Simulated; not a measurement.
# BC (doublet): PBE, revPBE, r2SCAN, PBE0, B3LYP, wB97M-V, B2PLYP, RPA-PBE over vertical spin and charge gaps, cc-pVDZ

Aim: run BC (doublet) with these functionals over vertical spin and charge gaps, and hold them against the top wave-function level at the same points.

The runs use an electronic-structure code, Gaussian basis; cc-pVDZ, all electrons in the functionals, frozen cores in the correlation of double hybrids and RPA.

To be run: PBE, revPBE, r2SCAN, PBE0, B3LYP, wB97M-V, B2PLYP, RPA-PBE, at charge 0, doublet; charge 0, quartet; charge 1, singlet; charge 1, triplet (not every functional at every point).

12 further runs of the same task are left out: 2 for a known fault of the program, 2 that didn't finish, 8 set aside as unsound or not needed. Runs told in other sessions of the task aren't counted.

## Step 1: The geometry

The geometry is a PBE0/def2-TZVP stationary point (not a proven minimum).

2 atoms, charge 0, spin multiplicity 2.

Atoms are counted from 1 here; the program's logs count them from 0.

Bond lengths: B1–C2 1.489 Å.

As a file:

```xyz
2
charge 0, multiplicity 2
B     0.0000    0.0000    0.0000
C     0.0000    0.0000    1.4889
```

No dispersion term is added; wB97M-V holds VV10 nonlocal correlation. B3LYP takes the VWN-RPA correlation.

The geometry shown and the zero of energy belong to the point charge 0, doublet. The yardstick, FCI, and other wave-function levels (R restricted, U unrestricted, valence and pair active spaces) come from earlier runs.

## Step 2: PBE, charge 0, doublet

File in.yaml:

```yaml
crystal:
  periodic: [false, false, false]
  atoms:
    - {symbol: B, position_ang: [0.000000, 0.000000, 0.000000]}
    - {symbol: C, position_ang: [0.000000, 0.000000, 1.488912]}
basis:
  gaussian: {orbitals: cc-pVDZ}
magnetization: {spin_polarized: true, initial_magnetization: 1}
hamiltonian: {xc: {name: PBE}}
output: {orbitals: {seedname: orbitals}}
```

Command:

```sh
dft run in.yaml --threads 1 --pin off --events-out ev --progress --plain --max-ram 2393MiB
```

What it wrote, cut to the lines that bear on the results:

```text
Functional definition: PBE
  name "PBE"
  cite "Perdew, Burke & Ernzerhof, Phys. Rev. Lett. 77, 3865 (1996) doi:10.1103/PhysRevLett.77.3865"
  parent pbe
[...]
334 factors; their error is unknown
[...]
mean field -1702.50415712 eV, -62.5658737753 hartree, gradient 3.5e-6 eV, S^2 1.694145; 19 other end points of the search recorded, 0 dependent functions left out
reference -1702.50418128 eV, -62.5658746634 hartree; 6, 5 occupied and 22, 23 virtual orbitals, 334 factors
Total energy: -1702.50418128 eV, -62.5658746634 hartree
```

It took 3.8 s on 1 thread of Intel Xeon at 2.60GHz, shared host.

From the report: ⟨S²⟩ of the determinant 1.694 (pure doublet: 0.75). The determinant of PBE (⟨S²⟩ 1.69) is far from a pure spin state, so its energy mixes those of several spin states; that is harmless only where they are near-degenerate.

## Step 3: PBE, charge 0, quartet

Edit in.yaml of step 2 so:

```diff
@@ -7,3 +7,3 @@
   gaussian: {orbitals: cc-pVDZ}
-magnetization: {spin_polarized: true, initial_magnetization: 1}
+magnetization: {spin_polarized: true, initial_magnetization: 3}
 hamiltonian: {xc: {name: PBE}}
```

The command is unchanged.

What it wrote, cut to the lines that bear on the results:

```text
Functional definition: PBE
  name "PBE"
  cite "Perdew, Burke & Ernzerhof, Phys. Rev. Lett. 77, 3865 (1996) doi:10.1103/PhysRevLett.77.3865"
  parent pbe
[...]
334 factors; their error is unknown
[...]
mean field -1702.86281055 eV, -62.5790540457 hartree, gradient 1.1e-5 eV, S^2 3.752001; 4 other end points of the search recorded, 0 dependent functions left out
reference -1702.86283630 eV, -62.5790549922 hartree; 7, 4 occupied and 21, 24 virtual orbitals, 334 factors
Total energy: -1702.86283630 eV, -62.5790549922 hartree
```

Run time: 0.66 s. Hardware: 1 thread of Intel Xeon at 2.60GHz, shared host.

From the report: ⟨S²⟩ of the determinant 3.752 (pure quartet: 3.75).

From charge 0, doublet: -8.3 kcal/mol.

## Step 4: PBE, charge 1, singlet

Edit in.yaml of step 3 so:

```diff
@@ -7,3 +7,4 @@
   gaussian: {orbitals: cc-pVDZ}
-magnetization: {spin_polarized: true, initial_magnetization: 3}
+total_charge: 1
+magnetization: {spin_polarized: true, initial_magnetization: 0}
 hamiltonian: {xc: {name: PBE}}
```

The command is unchanged.

What it wrote, cut to the lines that bear on the results:

```text
Functional definition: PBE
  name "PBE"
  cite "Perdew, Burke & Ernzerhof, Phys. Rev. Lett. 77, 3865 (1996) doi:10.1103/PhysRevLett.77.3865"
  parent pbe
[...]
334 factors; their error is unknown
[...]
mean field -1691.85068356 eV, -62.1743658434 hartree, gradient 1.5e-6 eV, S^2 1.457903; 18 other end points of the search recorded, 0 dependent functions left out
reference -1691.85070869 eV, -62.1743667668 hartree; 5, 5 occupied and 23, 23 virtual orbitals, 334 factors
Total energy: -1691.85070869 eV, -62.1743667668 hartree
```

It took 2.9 s on 1 thread of Intel Xeon at 2.60GHz, shared host.

From the report: ⟨S²⟩ of the determinant 1.458 (pure singlet: 0.00). The determinant of PBE (⟨S²⟩ 1.46) is far from a pure spin state, so its energy mixes those of several spin states; that is harmless only where they are near-degenerate.

From charge 0, doublet: +245.7 kcal/mol.

## Step 5: PBE, charge 1, triplet

Edit in.yaml of step 4 so:

```diff
@@ -8,3 +8,3 @@
 total_charge: 1
-magnetization: {spin_polarized: true, initial_magnetization: 0}
+magnetization: {spin_polarized: true, initial_magnetization: 2}
 hamiltonian: {xc: {name: PBE}}
```

Same command.

What it wrote, cut to the lines that bear on the results:

```text
Functional definition: PBE
  name "PBE"
  cite "Perdew, Burke & Ernzerhof, Phys. Rev. Lett. 77, 3865 (1996) doi:10.1103/PhysRevLett.77.3865"
  parent pbe
[...]
334 factors; their error is unknown
[...]
mean field -1692.28149591 eV, -62.1901979051 hartree, gradient 1.4e-5 eV, S^2 2.590887; 5 other end points of the search recorded, 0 dependent functions left out
reference -1692.28152139 eV, -62.1901988414 hartree; 6, 4 occupied and 22, 24 virtual orbitals, 334 factors
Total energy: -1692.28152139 eV, -62.1901988414 hartree
```

Run time: 0.9 s. Hardware: 1 thread of Intel Xeon at 2.60GHz, shared host.

From the report: ⟨S²⟩ of the determinant 2.591 (pure triplet: 2.00). The determinant of PBE (⟨S²⟩ 2.59) is far from a pure spin state, so its energy mixes those of several spin states; that is harmless only where they are near-degenerate.

From charge 0, doublet: +235.7 kcal/mol.

## Step 6: revPBE, charge 0, doublet

File in.yaml:

```yaml
crystal:
  periodic: [false, false, false]
  atoms:
    - {symbol: B, position_ang: [0.000000, 0.000000, 0.000000]}
    - {symbol: C, position_ang: [0.000000, 0.000000, 1.488912]}
basis:
  gaussian: {orbitals: cc-pVDZ}
magnetization: {spin_polarized: true, initial_magnetization: 1}
hamiltonian: {xc: {name: revPBE}}
```

The command is unchanged.

What it wrote, cut to the lines that bear on the results:

```text
Functional definition: revPBE
  name "revPBE"
  cite "Zhang & Yang, Phys. Rev. Lett. 80, 890 (1998) doi:10.1103/PhysRevLett.80.890"
  cite "Perdew, Burke & Ernzerhof, Phys. Rev. Lett. 77, 3865 (1996) doi:10.1103/PhysRevLett.77.3865"
[...]
334 factors; their error is unknown
[...]
mean field -1704.81355766 eV, -62.6507426799 hartree, gradient 9.2e-6 eV, S^2 1.713748; 16 other end points of the search recorded, 0 dependent functions left out
reference -1704.81358783 eV, -62.6507437887 hartree; 6, 5 occupied and 22, 23 virtual orbitals, 334 factors
Total energy: -1704.81358783 eV, -62.6507437887 hartree
```

It took 2.9 s on 1 thread of Intel Xeon at 2.60GHz, shared host.

From the report: ⟨S²⟩ of the determinant 1.714 (pure doublet: 0.75). The determinant of revPBE (⟨S²⟩ 1.71) is far from a pure spin state, so its energy mixes those of several spin states; that is harmless only where they are near-degenerate.

## Step 7: revPBE, charge 0, quartet

Edit in.yaml of step 6 so:

```diff
@@ -7,3 +7,3 @@
   gaussian: {orbitals: cc-pVDZ}
-magnetization: {spin_polarized: true, initial_magnetization: 1}
+magnetization: {spin_polarized: true, initial_magnetization: 3}
 hamiltonian: {xc: {name: revPBE}}
```

Launched as before.

What it wrote, cut to the lines that bear on the results:

```text
Functional definition: revPBE
  name "revPBE"
  cite "Zhang & Yang, Phys. Rev. Lett. 80, 890 (1998) doi:10.1103/PhysRevLett.80.890"
  cite "Perdew, Burke & Ernzerhof, Phys. Rev. Lett. 77, 3865 (1996) doi:10.1103/PhysRevLett.77.3865"
[...]
334 factors; their error is unknown
[...]
mean field -1705.15883887 eV, -62.6634315302 hartree, gradient 8.6e-6 eV, S^2 3.752207; 4 other end points of the search recorded, 0 dependent functions left out
reference -1705.15887094 eV, -62.6634327089 hartree; 7, 4 occupied and 21, 24 virtual orbitals, 334 factors
Total energy: -1705.15887094 eV, -62.6634327089 hartree
```

Wall time 0.66 s (1 thread of Intel Xeon at 2.60GHz, shared host).

From the report: ⟨S²⟩ of the determinant 3.752 (pure quartet: 3.75).

From charge 0, doublet: -8.0 kcal/mol.

## Step 8: r2SCAN, charge 0, doublet

File in.yaml:

```yaml
crystal:
  periodic: [false, false, false]
  atoms:
    - {symbol: B, position_ang: [0.000000, 0.000000, 0.000000]}
    - {symbol: C, position_ang: [0.000000, 0.000000, 1.488912]}
basis:
  gaussian: {orbitals: cc-pVDZ}
magnetization: {spin_polarized: true, initial_magnetization: 1}
hamiltonian: {xc: {name: r2SCAN}}
output: {forces: true}
```

The command is unchanged.

What it wrote, cut to the lines that bear on the results:

```text
Functional definition: r2SCAN
  name "r2SCAN"
  cite "Furness, Kaplan, Ning, Perdew & Sun, J. Phys. Chem. Lett. 11, 8208 (2020) doi:10.1021/acs.jpclett.0c02405"
  cite "Furness, Kaplan, Ning, Perdew & Sun, J. Phys. Chem. Lett. 11, 9248 (2020) doi:10.1021/acs.jpclett.0c03077"
  parent r2scan
[...]
334 factors; their error is unknown
[...]
mean field -1703.99948102 eV, -62.6208259152 hartree, gradient 2.7e-6 eV, S^2 1.771844; 13 other end points of the search recorded, 0 dependent functions left out
[...]
reference -1703.99948868 eV, -62.6208261966 hartree; 6, 5 occupied and 22, 23 virtual orbitals, 334 factors
Total energy: -1703.99948868 eV, -62.6208261966 hartree
Atom 0 at     0.000000     0.000000     0.000000 Å, force    -0.000001    -0.000000    -0.249652 eV/Å
Atom 1 at     0.000000     0.000000     1.488912 Å, force     0.000001     0.000000     0.249652 eV/Å
Dipole moment:    -0.001087    -0.046067    -0.223785 e Å
```

It took 7 s on 1 thread of Intel Xeon at 2.60GHz, shared host.

From the report: ⟨S²⟩ of the determinant 1.772 (pure doublet: 0.75). The determinant of r2SCAN (⟨S²⟩ 1.77) is far from a pure spin state, so its energy mixes those of several spin states; that is harmless only where they are near-degenerate.

## Step 9: r2SCAN, charge 0, quartet

Edit in.yaml of step 8 so:

```diff
@@ -7,3 +7,3 @@
   gaussian: {orbitals: cc-pVDZ}
-magnetization: {spin_polarized: true, initial_magnetization: 1}
+magnetization: {spin_polarized: true, initial_magnetization: 3}
 hamiltonian: {xc: {name: r2SCAN}}
```

The command is unchanged.

What it wrote, cut to the lines that bear on the results:

```text
Functional definition: r2SCAN
  name "r2SCAN"
  cite "Furness, Kaplan, Ning, Perdew & Sun, J. Phys. Chem. Lett. 11, 8208 (2020) doi:10.1021/acs.jpclett.0c02405"
  cite "Furness, Kaplan, Ning, Perdew & Sun, J. Phys. Chem. Lett. 11, 9248 (2020) doi:10.1021/acs.jpclett.0c03077"
  parent r2scan
[...]
334 factors; their error is unknown
[...]
mean field -1704.35251781 eV, -62.6337997780 hartree, gradient 4.9e-6 eV, S^2 3.754392; 3 other end points of the search recorded, 0 dependent functions left out
[...]
reference -1704.35252552 eV, -62.6338000612 hartree; 7, 4 occupied and 21, 24 virtual orbitals, 334 factors
Total energy: -1704.35252552 eV, -62.6338000612 hartree
Atom 0 at     0.000000     0.000000     0.000000 Å, force     0.000000    -0.000000    -0.358454 eV/Å
Atom 1 at     0.000000     0.000000     1.488912 Å, force     0.000000     0.000000     0.358454 eV/Å
Dipole moment:    -0.000000    -0.000000    -0.275125 e Å
```

It took 1 s on 1 thread of Intel Xeon at 2.60GHz, shared host.

From the report: ⟨S²⟩ of the determinant 3.754 (pure quartet: 3.75).

From charge 0, doublet: -8.1 kcal/mol.

## Step 10: r2SCAN, charge 1, singlet

Edit in.yaml of step 9 so:

```diff
@@ -7,3 +7,4 @@
   gaussian: {orbitals: cc-pVDZ}
-magnetization: {spin_polarized: true, initial_magnetization: 3}
+total_charge: 1
+magnetization: {spin_polarized: true, initial_magnetization: 0}
 hamiltonian: {xc: {name: r2SCAN}}
```

Same command.

What it wrote, cut to the lines that bear on the results:

```text
Functional definition: r2SCAN
  name "r2SCAN"
  cite "Furness, Kaplan, Ning, Perdew & Sun, J. Phys. Chem. Lett. 11, 8208 (2020) doi:10.1021/acs.jpclett.0c02405"
  cite "Furness, Kaplan, Ning, Perdew & Sun, J. Phys. Chem. Lett. 11, 9248 (2020) doi:10.1021/acs.jpclett.0c03077"
  parent r2scan
[...]
334 factors; their error is unknown
[...]
mean field -1693.49063925 eV, -62.2346331033 hartree, gradient 1.0e-5 eV, S^2 1.701366; 11 other end points of the search recorded, 0 dependent functions left out
[...]
reference -1693.49064729 eV, -62.2346333988 hartree; 5, 5 occupied and 23, 23 virtual orbitals, 334 factors
Total energy: -1693.49064729 eV, -62.2346333988 hartree
Atom 0 at     0.000000     0.000000     0.000000 Å, force     0.000000    -0.000000    -0.063200 eV/Å
Atom 1 at     0.000000     0.000000     1.488912 Å, force    -0.000000     0.000000     0.063200 eV/Å
Dipole moment:    -0.000000    -0.000000    -0.333979 e Å
```

It took 5.5 s on 1 thread of Intel Xeon at 2.60GHz, shared host.

From the report: ⟨S²⟩ of the determinant 1.701 (pure singlet: 0.00). The determinant of r2SCAN (⟨S²⟩ 1.70) is far from a pure spin state, so its energy mixes those of several spin states; that is harmless only where they are near-degenerate.

From charge 0, doublet: +242.3 kcal/mol.

## Step 11: r2SCAN, charge 1, triplet

Edit in.yaml of step 10 so:

```diff
@@ -8,4 +8,3 @@
 total_charge: 1
-magnetization: {spin_polarized: true, initial_magnetization: 0}
+magnetization: {spin_polarized: true, initial_magnetization: 2}
 hamiltonian: {xc: {name: r2SCAN}}
-output: {forces: true}
```

The command is unchanged.

What it wrote, cut to the lines that bear on the results:

```text
Functional definition: r2SCAN
  name "r2SCAN"
  cite "Furness, Kaplan, Ning, Perdew & Sun, J. Phys. Chem. Lett. 11, 8208 (2020) doi:10.1021/acs.jpclett.0c02405"
  cite "Furness, Kaplan, Ning, Perdew & Sun, J. Phys. Chem. Lett. 11, 9248 (2020) doi:10.1021/acs.jpclett.0c03077"
  parent r2scan
[...]
334 factors; their error is unknown
[...]
mean field -1693.98269252 eV, -62.2527157273 hartree, gradient 1.1e-5 eV, S^2 2.786615; 4 other end points of the search recorded, 0 dependent functions left out
reference -1693.98270093 eV, -62.2527160366 hartree; 6, 4 occupied and 22, 24 virtual orbitals, 334 factors
Total energy: -1693.98270093 eV, -62.2527160366 hartree
```

It took 2.4 s on 1 thread of Intel Xeon at 2.60GHz, shared host.

From the report: ⟨S²⟩ of the determinant 2.787 (pure triplet: 2.00). The determinant of r2SCAN (⟨S²⟩ 2.79) is far from a pure spin state, so its energy mixes those of several spin states; that is harmless only where they are near-degenerate.

From charge 0, doublet: +231.0 kcal/mol.

## Step 12: PBE0, charge 0, doublet

File in.yaml:

```yaml
crystal:
  periodic: [false, false, false]
  atoms:
    - {symbol: B, position_ang: [0.000000, 0.000000, 0.000000]}
    - {symbol: C, position_ang: [0.000000, 0.000000, 1.488912]}
basis:
  gaussian: {orbitals: cc-pVDZ}
magnetization: {spin_polarized: true, initial_magnetization: 1}
hamiltonian: {xc: {name: PBE0}}
output: {forces: true, orbitals: {seedname: orbitals}}
```

Launched as before.

What it wrote, cut to the lines that bear on the results:

```text
Functional definition: PBE0
  name "PBE0"
  cite "Adamo & Barone, J. Chem. Phys. 110, 6158 (1999) doi:10.1063/1.478522"
  cite "Perdew, Burke & Ernzerhof, Phys. Rev. Lett. 77, 3865 (1996) doi:10.1103/PhysRevLett.77.3865"
  parent pbe
[...]
266 factors; integrals over basis functions are off by at most 1.4e-3 eV
[...]
mean field -1702.64840241 eV, -62.5711746920 hartree, gradient 5.7e-8 eV, S^2 1.766562; 9 other end points of the search recorded, 0 dependent functions left out
[...]
reference -1702.64842072 eV, -62.5711753649 hartree; 6, 5 occupied and 22, 23 virtual orbitals, 266 factors
Total energy: -1702.64842072 eV, -62.5711753649 hartree
Atom 0 at     0.000000     0.000000     0.000000 Å, force     0.000000     0.000000    -0.295759 eV/Å
Atom 1 at     0.000000     0.000000     1.488912 Å, force    -0.000000     0.000000     0.295759 eV/Å
Dipole moment:     0.026452    -0.000000    -0.244329 e Å
```

Wall time 2.2 s (1 thread of Intel Xeon at 2.60GHz, shared host).

From the report: ⟨S²⟩ of the determinant 1.767 (pure doublet: 0.75). The determinant of PBE0 (⟨S²⟩ 1.77) is far from a pure spin state, so its energy mixes those of several spin states; that is harmless only where they are near-degenerate.

## Step 13: PBE0, charge 0, quartet

Edit in.yaml of step 12 so:

```diff
@@ -7,3 +7,3 @@
   gaussian: {orbitals: cc-pVDZ}
-magnetization: {spin_polarized: true, initial_magnetization: 1}
+magnetization: {spin_polarized: true, initial_magnetization: 3}
 hamiltonian: {xc: {name: PBE0}}
```

Launched as before.

What it wrote, cut to the lines that bear on the results:

```text
Functional definition: PBE0
  name "PBE0"
  cite "Adamo & Barone, J. Chem. Phys. 110, 6158 (1999) doi:10.1063/1.478522"
  cite "Perdew, Burke & Ernzerhof, Phys. Rev. Lett. 77, 3865 (1996) doi:10.1103/PhysRevLett.77.3865"
  parent pbe
[...]
266 factors; integrals over basis functions are off by at most 1.4e-3 eV
[...]
mean field -1703.03247135 eV, -62.5852889653 hartree, gradient 3.8e-5 eV, S^2 3.752668; 3 other end points of the search recorded, 0 dependent functions left out
[...]
reference -1703.03249084 eV, -62.5852896813 hartree; 7, 4 occupied and 21, 24 virtual orbitals, 266 factors
Total energy: -1703.03249084 eV, -62.5852896813 hartree
Atom 0 at     0.000000     0.000000     0.000000 Å, force    -0.000000    -0.000000    -0.083004 eV/Å
Atom 1 at     0.000000     0.000000     1.488912 Å, force    -0.000000    -0.000000     0.083004 eV/Å
Dipole moment:    -0.000000    -0.000000    -0.273624 e Å
```

Wall time 0.48 s (1 thread of Intel Xeon at 2.60GHz, shared host).

From the report: ⟨S²⟩ of the determinant 3.753 (pure quartet: 3.75).

From charge 0, doublet: -8.9 kcal/mol.

## Step 14: PBE0, charge 1, singlet

Edit in.yaml of step 13 so:

```diff
@@ -7,3 +7,4 @@
   gaussian: {orbitals: cc-pVDZ}
-magnetization: {spin_polarized: true, initial_magnetization: 3}
+total_charge: 1
+magnetization: {spin_polarized: true, initial_magnetization: 0}
 hamiltonian: {xc: {name: PBE0}}
```

The command is unchanged.

What it wrote, cut to the lines that bear on the results:

```text
Functional definition: PBE0
  name "PBE0"
  cite "Adamo & Barone, J. Chem. Phys. 110, 6158 (1999) doi:10.1063/1.478522"
  cite "Perdew, Burke & Ernzerhof, Phys. Rev. Lett. 77, 3865 (1996) doi:10.1103/PhysRevLett.77.3865"
  parent pbe
[...]
266 factors; integrals over basis functions are off by at most 1.4e-3 eV
[...]
mean field -1691.98413469 eV, -62.1792700820 hartree, gradient 5.7e-6 eV, S^2 1.670125; 8 other end points of the search recorded, 0 dependent functions left out
[...]
reference -1691.98415373 eV, -62.1792707815 hartree; 5, 5 occupied and 23, 23 virtual orbitals, 266 factors
Total energy: -1691.98415373 eV, -62.1792707815 hartree
Atom 0 at     0.000000     0.000000     0.000000 Å, force     0.000000    -0.000000     0.033540 eV/Å
Atom 1 at     0.000000     0.000000     1.488912 Å, force     0.000000    -0.000000    -0.033540 eV/Å
Dipole moment:    -0.000000    -0.000000    -0.347650 e Å
```

Run time: 1.7 s. Hardware: 1 thread of Intel Xeon at 2.60GHz, shared host.

From the report: ⟨S²⟩ of the determinant 1.670 (pure singlet: 0.00). The determinant of PBE0 (⟨S²⟩ 1.67) is far from a pure spin state, so its energy mixes those of several spin states; that is harmless only where they are near-degenerate.

From charge 0, doublet: +245.9 kcal/mol.

## Step 15: PBE0, charge 1, triplet

Edit in.yaml of step 14 so:

```diff
@@ -8,4 +8,4 @@
 total_charge: 1
-magnetization: {spin_polarized: true, initial_magnetization: 0}
+magnetization: {spin_polarized: true, initial_magnetization: 2}
 hamiltonian: {xc: {name: PBE0}}
-output: {forces: true, orbitals: {seedname: orbitals}}
+output: {orbitals: {seedname: orbitals}}
```

Same command.

What it wrote, cut to the lines that bear on the results:

```text
Functional definition: PBE0
  name "PBE0"
  cite "Adamo & Barone, J. Chem. Phys. 110, 6158 (1999) doi:10.1063/1.478522"
  cite "Perdew, Burke & Ernzerhof, Phys. Rev. Lett. 77, 3865 (1996) doi:10.1103/PhysRevLett.77.3865"
  parent pbe
[...]
266 factors; integrals over basis functions are off by at most 1.4e-3 eV
[...]
mean field -1692.53964870 eV, -62.1996848452 hartree, gradient 9.2e-6 eV, S^2 2.764972; 4 other end points of the search recorded, 0 dependent functions left out
reference -1692.53966817 eV, -62.1996855607 hartree; 6, 4 occupied and 22, 24 virtual orbitals, 266 factors
Total energy: -1692.53966817 eV, -62.1996855607 hartree
```

Run time: 1.2 s. Hardware: 1 thread of Intel Xeon at 2.60GHz, shared host.

From the report: ⟨S²⟩ of the determinant 2.765 (pure triplet: 2.00). The determinant of PBE0 (⟨S²⟩ 2.76) is far from a pure spin state, so its energy mixes those of several spin states; that is harmless only where they are near-degenerate.

From charge 0, doublet: +233.1 kcal/mol.

(Part 1 of 3 ends here.)
